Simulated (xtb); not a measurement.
xtb input (GFN1-xTB):

```bash
xtb mol.xyz --gfn 1 --sp --chrg 1 --uhf 1
```
mol.xyz:
```
6

C     -0.07275672     1.12916893     0.00212857
S     -0.04234019    -0.64860717    -0.00102657
H      1.30459006    -0.82487224    -0.00447189
H     -1.11267682     1.44681760     0.00510357
H      0.46310493     1.48883727     0.88953771
H      0.45896518     1.49191853    -0.88651564
```

Output:

```
-----------------------------------------------------------
     |                   =====================                   |
     |                           x T B                           |
     |                   =====================                   |
     |                         S. Grimme                         |
     |          Mulliken Center for Theoretical Chemistry        |
     |                    University of Bonn                     |
      -----------------------------------------------------------

   xtb is free software: you can redistribute it and/or modify it under
   the terms of the GNU Lesser General Public License as published by
   the Free Software Foundation, either version 3 of the License, or
   (at your option) any later version.

   xtb is distributed in the hope that it will be useful,
   but WITHOUT ANY WARRANTY; without even the implied warranty of
   MERCHANTABILITY or FITNESS FOR A PARTICULAR PURPOSE.  See the
   GNU Lesser General Public License for more details.

   Cite this work as:
   * C. Bannwarth, E. Caldeweyher, S. Ehlert, A. Hansen, P. Pracht,
     J. Seibert, S. Spicher, S. Grimme, WIREs Comput. Mol. Sci., 2020, 11,
     e01493. DOI: 10.1002/wcms.1493

   for GFN2-xTB:
   * C. Bannwarth, S. Ehlert and S. Grimme., J. Chem. Theory Comput., 2019,
     15, 1652-1671. DOI: 10.1021/acs.jctc.8b01176
   for GFN1-xTB:
   * S. Grimme, C. Bannwarth, P. Shushkov, J. Chem. Theory Comput., 2017,
     13, 1989-2009. DOI: 10.1021/acs.jctc.7b00118
   for GFN0-xTB:
   * P. Pracht, E. Caldeweyher, S. Ehlert, S. Grimme, ChemRxiv, 2019, preprint.
     DOI: 10.26434/chemrxiv.8326202.v1
   for GFN-FF:
   * S. Spicher and S. Grimme, Angew. Chem. Int. Ed., 2020, 59, 15665-15673.
     DOI: 10.1002/anie.202004239

   for ALPB and GBSA implicit solvation:
   * S. Ehlert, M. Stahn, S. Spicher, S. Grimme, J. Chem. Theory Comput.,
     2021, 17, 4250-4261. DOI: 10.1021/acs.jctc.1c00471

   for ddCOSMO and CPCM-X implicit solvation:
   * M. Stahn, S. Ehlert, S. Grimme, J. Phys. Chem. A,
     2023, XX, XXXX-XXXX. DOI: 10.1021/acs.jpca.3c04382

   for DFT-D4:
   * E. Caldeweyher, C. Bannwarth and S. Grimme, J. Chem. Phys., 2017,
     147, 034112. DOI: 10.1063/1.4993215
   * E. Caldeweyher, S. Ehlert, A. Hansen, H. Neugebauer, S. Spicher,
     C. Bannwarth and S. Grimme, J. Chem. Phys., 2019, 150, 154122.
     DOI: 10.1063/1.5090222
   * E. Caldeweyher, J.-M. Mewes, S. Ehlert and S. Grimme, Phys. Chem. Chem. Phys.
     2020, 22, 8499-8512. DOI: 10.1039/D0CP00502A

   for sTDA-xTB:
   * S. Grimme and C. Bannwarth, J. Chem. Phys., 2016, 145, 054103.
     DOI: 10.1063/1.4959605

   in the mass-spec context:
   * V. Asgeirsson, C. Bauer and S. Grimme, Chem. Sci., 2017, 8, 4879.
     DOI: 10.1039/c7sc00601b
   * J. Koopman and S. Grimme, ACS Omega 2019, 4, 12, 15120-15133.
     DOI: 10.1021/acsomega.9b02011

   for metadynamics refer to:
   * S. Grimme, J. Chem. Theory Comput., 2019, 155, 2847-2862
     DOI: 10.1021/acs.jctc.9b00143

   for SPH calculations refer to:
   * S. Spicher and S. Grimme, J. Chem. Theory Comput., 2021, 17, 1701-1714
     DOI: 10.1021/acs.jctc.0c01306

   for ONIOM refer to:
   * C. Plett, A. Katbashev, S. Ehlert, S. Grimme, M. Bursch,
     Phys. Chem. Chem. Phys., 2023, 25, 17860-17868. DOI: 10.1039/D3CP02178E

   for DIPRO refer to:
   * J. Kohn, N. Gildemeister, S. Grimme, D. Fazzi, A. Hansen,
     J. Chem. Phys., 2023, just accepted.

   for PTB refer to:
   * S. Grimme, M. Mueller, A. Hansen, J. Chem. Phys., 2023, 158, 124111.
     DOI: 10.1063/5.0137838

   with help from (in alphabetical order)
   P. Atkinson, C. Bannwarth, F. Bohle, G. Brandenburg, E. Caldeweyher
   M. Checinski, S. Dohm, S. Ehlert, S. Ehrlich, I. Gerasimov, C. Hölzer
   A. Katbashev, J. Kohn, J. Koopman, C. Lavigne, S. Lehtola, F. März, M. Müller,
   F. Musil, H. Neugebauer, J. Pisarek, C. Plett, P. Pracht, F. Pultar,
   J. Seibert, P. Shushkov, S. Spicher, M. Stahn, M. Steiner, T. Strunk,
   J. Stückrath, T. Rose, and J. Unsleber

   ID    Z sym.   atoms
    1    6 C      1
    2   16 S      2
    3    1 H      3-6

           -------------------------------------------------
          |                Calculation Setup                |
           -------------------------------------------------

           -------------------------------------------------
          |                 G F N 1 - x T B                 |
           -------------------------------------------------

        Reference                      10.1021/acs.jctc.7b00118
      * Hamiltonian:
        H0-scaling (s, p, d)           1.850000    2.250000    2.000000
        zeta-weighting                 0.000000
      * Dispersion:
        s8                             2.400000
        a1                             0.630000
        a2                             5.000000
        s9                             0.000000
      * Repulsion:
        kExp                           1.500000
        rExp                           1.000000
      * Coulomb:
        alpha                          2.000000
        third order                    atomic
        anisotropic                    false
      * Halogen bond correction:
        rad-scale                      1.300000
        damping                        0.440000

          ...................................................
          :                      SETUP                      :
          :.................................................:
          :  # basis functions                  22          :
          :  # atomic orbitals                  21          :
          :  # shells                           13          :
          :  # electrons                        13          :
          :  # halogen bonds                     0          :
          :  max. iterations                   250          :
          :  Hamiltonian                  GFN1-xTB          :
          :  restarted?                      false          :
          :  GBSA solvation                  false          :
          :  PC potential                    false          :
          :  electronic temp.          300.0000000     K    :
          :  accuracy                    1.0000000          :
          :  -> integral cutoff          0.2500000E+02      :
          :  -> integral neglect         0.1000000E-07      :
          :  -> SCF convergence          0.1000000E-05 Eh   :
          :  -> wf. convergence          0.2000000E-04 e    :
          :  Broyden damping             0.4000000          :
          :  net charge                          1          :
          :  unpaired electrons                  1          :
          ...................................................

 iter      E             dE          RMSdq      gap      omega  full diag
   1     -7.4568800 -0.745688E+01  0.540E+00    6.14       0.0  T
   2     -7.4592493 -0.236936E-02  0.323E+00    6.10       1.0  T
   3     -7.4590335  0.215803E-03  0.438E-01    6.07       1.0  T
   4     -7.4587015  0.331981E-03  0.317E-01    6.08       1.0  T
   5     -7.4596223 -0.920758E-03  0.186E-02    6.08       2.2  T
   6     -7.4596231 -0.809900E-06  0.115E-02    6.08       3.5  T
   7     -7.4596236 -0.495022E-06  0.168E-04    6.08     242.7  T
   8     -7.4596236 -0.505969E-10  0.567E-05    6.08     720.1  T

   *** convergence criteria satisfied after 8 iterations ***

         #    Occupation            Energy/Eh            Energy/eV
      -------------------------------------------------------------
         1        2.0000           -1.2153727             -33.0720
         2        2.0000           -0.9140387             -24.8723
         3        2.0000           -0.8503185             -23.1383
         4        2.0000           -0.8155134             -22.1912
         5        2.0000           -0.8038808             -21.8747
         6        2.0000           -0.7766997             -21.1351
         7        1.0000           -0.7276644             -19.8008 (HOMO)
         8                         -0.5040799             -13.7167 (LUMO)
         9                         -0.4572944             -12.4436
        10                         -0.3877876             -10.5522
        11                         -0.3820215             -10.3953
        12                         -0.3806537             -10.3581
       ...                                ...                  ...
        21                          0.1833485               4.9892
      -------------------------------------------------------------
                  HL-Gap            0.2235845 Eh            6.0840 eV
             Fermi-level           -0.6840271 Eh          -18.6133 eV

 SCC (total)                   0 d,  0 h,  0 min,  0.008 sec
 SCC setup                      ...        0 min,  0.000 sec (  0.925%)
 Dispersion                     ...        0 min,  0.000 sec (  0.354%)
 classical contributions        ...        0 min,  0.000 sec (  0.175%)
 integral evaluation            ...        0 min,  0.001 sec ( 12.107%)
 iterations                     ...        0 min,  0.005 sec ( 64.846%)
 molecular gradient             ...        0 min,  0.002 sec ( 19.728%)
 printout                       ...        0 min,  0.000 sec (  1.699%)

         :::::::::::::::::::::::::::::::::::::::::::::::::::::
         ::                     SUMMARY                     ::
         :::::::::::::::::::::::::::::::::::::::::::::::::::::
         :: total energy              -7.394905266392 Eh    ::
         :: gradient norm              0.025133824537 Eh/a0 ::
         :: HOMO-LUMO gap              6.084044078006 eV    ::
         ::.................................................::
         :: SCC energy                -7.459623608488 Eh    ::
         :: -> electrostatic           0.142223566002 Eh    ::
         :: repulsion energy           0.065881039646 Eh    ::
         :: dispersion energy         -0.001162697550 Eh    ::
         :: halogen bond corr.         0.000000000000 Eh    ::
         :: add. restraining           0.000000000000 Eh    ::
         :: total charge               1.000000000000 e     ::
         :::::::::::::::::::::::::::::::::::::::::::::::::::::

           -------------------------------------------------
          |                Property Printout                |
           -------------------------------------------------

    * Orbital Energies and Occupations

         #    Occupation            Energy/Eh            Energy/eV
      -------------------------------------------------------------
         1        2.0000           -1.2153727             -33.0720
         2        2.0000           -0.9140387             -24.8723
         3        2.0000           -0.8503185             -23.1383
         4        2.0000           -0.8155134             -22.1912
         5        2.0000           -0.8038808             -21.8747
         6        2.0000           -0.7766997             -21.1351
         7        1.0000           -0.7276644             -19.8008 (HOMO)
         8                         -0.5040799             -13.7167 (LUMO)
         9                         -0.4572944             -12.4436
        10                         -0.3877876             -10.5522
        11                         -0.3820215             -10.3953
        12                         -0.3806537             -10.3581
        13                         -0.3722968             -10.1307
        14                         -0.3625274              -9.8649
        15                         -0.3216194              -8.7517
        16                         -0.3076606              -8.3719
        17                         -0.1638738              -4.4592
        18                         -0.0069112              -0.1881
       ...                                ...                  ...
        21                          0.1833485               4.9892
Note: The following floating-point exceptions are signalling: IEEE_DENORMAL
normal termination of xtb
      -------------------------------------------------------------
                  HL-Gap            0.2235845 Eh            6.0840 eV
             Fermi-level           -0.6840271 Eh          -18.6133 eV

  Mulliken/CM5 charges         n(s)   n(p)   n(d)
     1C     0.04681 -0.08478   1.047  2.906  0.000
     2S     0.19587  0.10574   1.945  3.849  0.010
     3H     0.28396  0.34822   0.716  0.000  0.000
     4H     0.13942  0.19283   0.861  0.000  0.000
     5H     0.16697  0.21899   0.833  0.000  0.000
     6H     0.16697  0.21899   0.833  0.000  0.000

Wiberg/Mayer (AO) data.
largest (>0.10) Wiberg bond orders for each atom

 ---------------------------------------------------------------------------
     #   Z sym  total        # sym  WBO       # sym  WBO       # sym  WBO
 ---------------------------------------------------------------------------
     1   6 C    3.901 --     2 S    1.187     4 H    0.966     6 H    0.871
                             5 H    0.871
     2  16 S    2.266 --     1 C    1.187     3 H    0.905
     3   1 H    0.923 --     2 S    0.905
     4   1 H    0.981 --     1 C    0.966
     5   1 H    0.968 --     1 C    0.871
     6   1 H    0.968 --     1 C    0.871
 ---------------------------------------------------------------------------

Topologies differ in total number of bonds
Writing topology from bond orders to xtbtopo.mol

 dipole moment from electron density (au)
     X       Y       Z
   0.7644   0.6665  -0.0006  total (Debye):    2.578

           -------------------------------------------------
          | TOTAL ENERGY               -7.394905266392 Eh   |
          | GRADIENT NORM               0.025133824537 Eh/α |
          | HOMO-LUMO GAP               6.084044078006 eV   |
           -------------------------------------------------

------------------------------------------------------------------------
------------------------------------------------------------------------
 total:
 SCF:
```
